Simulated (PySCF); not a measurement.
# Pentane, 1-chloro- (C₅H₁₁Cl): electronic excitations at several levels of theory, part 2 of 2

PySCF 2.14.0. Atoms count from 0. Earlier steps stand in the parts before.

## 6. TDDFT and polarisability: PBE0/6-31G*

The job: settings as JSON, then the geometry in Å.

```
{"job": {"kind": "uv", "xc": "PBE0", "basis": "6-31G*"}, "charge": 0, "multiplicity": 1}
C     -2.573567     0.250240     0.380928
C     -1.285256    -0.553289     0.309238
C     -0.039906     0.313671     0.177639
C      1.249844    -0.493317     0.104911
C      2.472556     0.387088    -0.032199
Cl     3.978096    -0.576895    -0.122858
H     -2.708628     0.870538    -0.519793
H     -3.454505    -0.403195     0.469093
H     -2.574542     0.928551     1.249347
H     -1.329059    -1.252557    -0.544235
H     -1.190430    -1.186672     1.208734
H      0.008358     1.013386     1.032000
H     -0.131103     0.947115    -0.723618
H      1.213263    -1.189601    -0.749691
H      1.358039    -1.118137     1.007325
H      2.430223     0.996802    -0.946243
H      2.579770     1.065643     0.826371
```

With the program's defaults for keys left out, this is: TDDFT PBE0/6-31G*, vertical, gas phase, core orbitals frozen in the response.

Output:

```text
coarse grid: 13880 points
cycle   1  E = -656.9595995995  dE =  3.205e-01  |g| = 3.836e-01  |ddm| = 3.407e+00
cycle   2  E = -656.9592688844  dE =  3.307e-04  |g| = 4.005e-01  |ddm| = 8.765e-01
cycle   3  E = -657.0020393352  dE = -4.277e-02  |g| = 3.674e-02  |ddm| = 4.246e-01
cycle   4  E = -657.0023350764  dE = -2.957e-04  |g| = 1.575e-02  |ddm| = 5.391e-02
cycle   5  E = -657.0023946692  dE = -5.959e-05  |g| = 4.190e-03  |ddm| = 1.793e-02
cycle   6  E = -657.0023992893  dE = -4.620e-06  |g| = 8.482e-04  |ddm| = 6.449e-03
final grid: 126880 points
cycle   7  E = -656.9468969896  dE = -2.002e-05  |g| = 8.583e-03  |ddm| = 1.861e-02
cycle   8  E = -656.9468899413  dE =  7.048e-06  |g| = 1.007e-02  |ddm| = 1.887e-02
cycle   9  E = -656.9469170557  dE = -2.711e-05  |g| = 6.664e-04  |ddm| = 1.064e-02
cycle  10  E = -656.9469171774  dE = -1.217e-07  |g| = 1.556e-04  |ddm| = 1.075e-03
cycle  11  E = -656.9469171832  dE = -5.732e-09  |g| = 4.258e-05  |ddm| = 1.651e-04
cycle  12  E = -656.9469171836  dE = -4.626e-10  |g| = 1.014e-05  |ddm| = 5.626e-05
converged SCF energy = -656.9469171836

Static polarisability (au): isotropic 63.995, principal 53.125 56.033 82.826

Singlet excitations
state   eV       nm        f      main configurations
  1   7.6319    162.5   0.00025   H-1->L 0.99
  2   7.6514    162.0   0.00319   H->L 0.98
  3   9.3131    133.1   0.00025   H-2->L 0.79, H-5->L 0.20
  4   9.6396    128.6   0.00212   H-3->L 0.53, H-4->L 0.35
  5   9.6715    128.2   0.06328   H->L+1 0.47, H-3->L 0.23, H-4->L 0.16
  6   9.7568    127.1   0.00147   H-1->L+1 0.71, H-1->L+2 0.23
  7   9.8460    125.9   0.29202   H-4->L 0.44, H->L+1 0.34, H-3->L 0.14
  8   9.8603    125.7   0.00284   H-5->L 0.71, H-2->L 0.19
  9  10.2528    120.9   0.01177   H->L+2 0.76, H->L+1 0.11
 10  10.2846    120.6   0.00337   H->L+3 0.94

Triplet excitations (Tamm-Dancoff, eV): 6.7805 6.8140 8.6836 9.1261
```

Wall time 15 s (1 thread of Intel Xeon Platinum 8488C, shared host); peak memory 0.57 GiB.

Key values: HOMO -8.16 eV, LUMO 1.24 eV; lowest singlet 7.63 eV.

## 7. Ultraviolet spectrum: PBE0/def2-SVP

The job, as its differences from that of step 6:

```diff
@@ -1,2 +1,2 @@
-{"job": {"kind": "uv", "xc": "PBE0", "basis": "6-31G*"}, "charge": 0, "multiplicity": 1}
+{"job": {"kind": "uv", "xc": "PBE0", "basis": "def2-SVP"}, "charge": 0, "multiplicity": 1}
 C     -2.573567     0.250240     0.380928
```

With the program's defaults for keys left out, this is: TDDFT PBE0/def2-SVP, vertical, gas phase, core orbitals frozen in the response.

Output:

```text
coarse grid: 13880 points
cycle   1  E = -656.5715565076  dE =  2.737e-01  |g| = 3.505e-01  |ddm| = 3.862e+00
cycle   2  E = -656.5705542401  dE =  1.002e-03  |g| = 3.738e-01  |ddm| = 9.182e-01
cycle   3  E = -656.6073993983  dE = -3.685e-02  |g| = 3.884e-02  |ddm| = 4.432e-01
cycle   4  E = -656.6077167030  dE = -3.173e-04  |g| = 1.675e-02  |ddm| = 6.218e-02
cycle   5  E = -656.6077813643  dE = -6.466e-05  |g| = 4.903e-03  |ddm| = 1.984e-02
cycle   6  E = -656.6077875957  dE = -6.231e-06  |g| = 8.114e-04  |ddm| = 8.358e-03
final grid: 126880 points
cycle   7  E = -656.6832059318  dE = -2.590e-05  |g| = 8.196e-03  |ddm| = 2.696e-02
cycle   8  E = -656.6831986172  dE =  7.315e-06  |g| = 9.715e-03  |ddm| = 1.903e-02
cycle   9  E = -656.6832241162  dE = -2.550e-05  |g| = 6.761e-04  |ddm| = 1.142e-02
cycle  10  E = -656.6832242338  dE = -1.176e-07  |g| = 1.557e-04  |ddm| = 1.367e-03
cycle  11  E = -656.6832242394  dE = -5.650e-09  |g| = 4.838e-05  |ddm| = 1.916e-04
cycle  12  E = -656.6832242400  dE = -5.891e-10  |g| = 8.942e-06  |ddm| = 6.233e-05
converged SCF energy = -656.6832242400

Static polarisability (au): isotropic 65.180, principal 54.180 58.160 83.201

Singlet excitations
state   eV       nm        f      main configurations
  1   7.7455    160.1   0.00000   H->L 0.84, H->L+1 0.11
  2   7.7876    159.2   0.00054   H-1->L 0.86, H-1->L+1 0.10
  3   8.8774    139.7   0.00165   H->L+1 0.43, H->L+2 0.35, H->L 0.15
  4   8.9071    139.2   0.00326   H-1->L+1 0.56, H-1->L+2 0.23, H-1->L 0.13
  5   9.3078    133.2   0.00061   H-2->L 0.87
  6   9.3502    132.6   0.01252   H-1->L+2 0.69, H-1->L+1 0.25
  7   9.3679    132.4   0.00519   H->L+2 0.56, H->L+1 0.38
  8   9.4009    131.9   0.00354   H-1->L+3 0.95
  9   9.4602    131.1   0.01820   H->L+3 0.95
 10   9.6974    127.9   0.00086   H-2->L+1 0.58, H-5->L 0.37

Triplet excitations (Tamm-Dancoff, eV): 6.9269 6.9824 8.6818 8.7332
```

Wall time 20 s (1 thread of Intel Xeon Platinum 8488C, shared host); peak memory 0.72 GiB.

This run: HOMO -8.07 eV, LUMO 1.33 eV; lowest singlet 7.75 eV.

## 8. Excited states and response: PBE0/def2-TZVP

The job, as its differences from that of step 7:

```diff
@@ -1,2 +1,2 @@
-{"job": {"kind": "uv", "xc": "PBE0", "basis": "def2-SVP"}, "charge": 0, "multiplicity": 1}
+{"job": {"kind": "uv", "xc": "PBE0", "basis": "def2-TZVP"}, "charge": 0, "multiplicity": 1}
 C     -2.573567     0.250240     0.380928
```

With the program's defaults for keys left out, this is: TDDFT PBE0/def2-TZVP, vertical, gas phase, core orbitals frozen in the response.

Output:

```text
coarse grid: 13880 points
cycle   1  E = -657.0219737352  dE =  3.055e-01  |g| = 3.891e-01  |ddm| = 2.735e+00
cycle   2  E = -657.0173856177  dE =  4.588e-03  |g| = 4.258e-01  |ddm| = 8.704e-01
cycle   3  E = -657.0634163971  dE = -4.603e-02  |g| = 4.116e-02  |ddm| = 4.116e-01
cycle   4  E = -657.0637147357  dE = -2.983e-04  |g| = 2.383e-02  |ddm| = 6.572e-02
cycle   5  E = -657.0638431300  dE = -1.284e-04  |g| = 4.486e-03  |ddm| = 1.900e-02
cycle   6  E = -657.0638474235  dE = -4.294e-06  |g| = 2.025e-03  |ddm| = 6.560e-03
final grid: 126880 points
cycle   7  E = -657.0512977107  dE = -6.227e-05  |g| = 9.630e-03  |ddm| = 6.796e-02
cycle   8  E = -657.0512845980  dE =  1.311e-05  |g| = 1.184e-02  |ddm| = 1.581e-02
cycle   9  E = -657.0513207965  dE = -3.620e-05  |g| = 1.059e-03  |ddm| = 9.594e-03
cycle  10  E = -657.0513210243  dE = -2.279e-07  |g| = 2.824e-04  |ddm| = 1.504e-03
cycle  11  E = -657.0513210426  dE = -1.829e-08  |g| = 7.925e-05  |ddm| = 2.763e-04
cycle  12  E = -657.0513210441  dE = -1.449e-09  |g| = 1.622e-05  |ddm| = 8.871e-05
cycle  13  E = -657.0513210441  dE = -5.741e-11  |g| = 4.039e-06  |ddm| = 1.662e-05
converged SCF energy = -657.0513210441

Static polarisability (au): isotropic 74.842, principal 61.928 66.572 96.025

Singlet excitations
state   eV       nm        f      main configurations
  1   7.4309    166.8   0.00124   H-1->L 0.72, H-1->L+1 0.21
  2   7.4504    166.4   0.00378   H->L 0.77, H->L+1 0.17
  3   8.3760    148.0   0.00044   H-1->L+1 0.39, H-1->L+2 0.35, H-1->L 0.25
  4   8.3845    147.9   0.00401   H->L+1 0.53, H->L+2 0.23, H->L 0.21
  5   8.8268    140.5   0.00105   H-2->L 0.85, H-2->L+1 0.09
  6   8.8751    139.7   0.01852   H->L+2 0.66, H->L+1 0.23
  7   8.9141    139.1   0.00032   H-1->L+2 0.52, H-1->L+1 0.34
  8   9.1406    135.6   0.00383   H->L+4 0.86
  9   9.1790    135.1   0.00048   H-2->L+1 0.63, H-5->L 0.26
 10   9.2195    134.5   0.00744   H-1->L+4 0.71, H-3->L 0.10

Triplet excitations (Tamm-Dancoff, eV): 6.6371 6.6791 8.2252 8.2348
```

Run time: 54 s. Hardware: 1 thread of Intel Xeon Platinum 8488C, shared host; peak memory 0.98 GiB.

In short: HOMO -8.25 eV, LUMO 0.80 eV; lowest singlet 7.43 eV.

## 9. Run by run: electronic excitations

Excitations and ground-state properties, with basis size and wall time:

```csv
run,lowest singlet (eV),brightest (eV),f,gap (eV),α (Å³),μ (D),functions,time
CAM-B3LYP/def2-SVPD,7.39,9.11,0.072,10.99,11.57,2.35,215,3.8 min
wB97X-D/def2-SVPD,7.47,9.32,0.084,12.44,11.54,2.39,215,4.5 min
LC-wPBE/def2-SVPD,7.64,9.89,0.094,13.55,11.25,2.37,215,3.9 min
PBE0/6-31G*,7.63,9.85,0.292,9.41,9.48,2.38,110,15 s
PBE0/def2-SVP,7.75,9.46,0.018,9.40,9.66,2.12,143,20 s
PBE0/def2-TZVP,7.43,8.88,0.019,9.04,11.09,2.24,258,54 s
```

Measured dipole: 2.16 D (gas; NIST CCCBDB Release 22 (SRD 101), experimental dipoles).

Measured polarisability: 12.00 Å³ (gas; NIST CCCBDB Release 22 (SRD 101), experimental polarizabilities).

## 10. Results

The summary covers parts 1 to 2.

| quantity | value |
| --- | --- |
| point group | Cs |
| rotational constants (main isotopes) | 15.04, 0.79, 0.77 GHz |
| lowest singlet (CAM-B3LYP/def2-SVPD) | 7.39 eV (168 nm), f = 0.002 |
| brightest single state of those computed | state 10, 9.11 eV, f = 0.072 |
| lowest triplet | 6.71 eV |
| vertical ionisation energy (ΔSCF) | 10.77 eV |
| range of the lowest singlet | 7.39 to 7.75 eV |

What this shows: Single values in the summary come from the first run of each kind that ended normally (CAM-B3LYP/def2-SVPD), which need not be the best level. Over 3 steps the energy fell by 0.031 eV; of the close pairs, C4–Cl5 changed most, 1.779 to 1.790 Å. No frequency check was run at this level, so the end point may be a saddle. The lowest singlet, at 7.39 eV, is HOMO−1→LUMO+1 0.32, HOMO−1→LUMO 0.30 and is weak; of the 10 states computed, the strongest absorption comes from state 10 at 9.11 eV (the last computed, so partners may be missing). The lowest triplet lies 0.68 eV below the lowest singlet (triplets in Tamm-Dancoff, singlets in full TDDFT). The orbital energy would give 9.75 eV for ionisation, ΔSCF gives 10.77 eV. The dipole moment, 2.35 D, compares with 2.16 D measured (one conformer here). The polarisability is 4 % below the measured 12.00 Å³. The lowest singlet runs from 7.39 eV (CAM-B3LYP/def2-SVPD) to 7.75 eV (PBE0/def2-SVP), while the orbital gap spans 9.04 to 13.55 eV. The lowest state need not be the same one in every run. For the measured dipole, PBE0/def2-SVP misses least (0.04 D, 20 s) and wB97X-D/def2-SVPD most (0.23 D, 4.5 min); the quickest, PBE0/6-31G*, misses by 0.22 D in 15 s. For the measured polarisability, CAM-B3LYP/def2-SVPD misses least (0.43 Å³, 3.8 min) and PBE0/6-31G* most (2.52 Å³, 15 s). One molecule ranks no method: errors cancel, and vibration and temperature are missing from all runs.
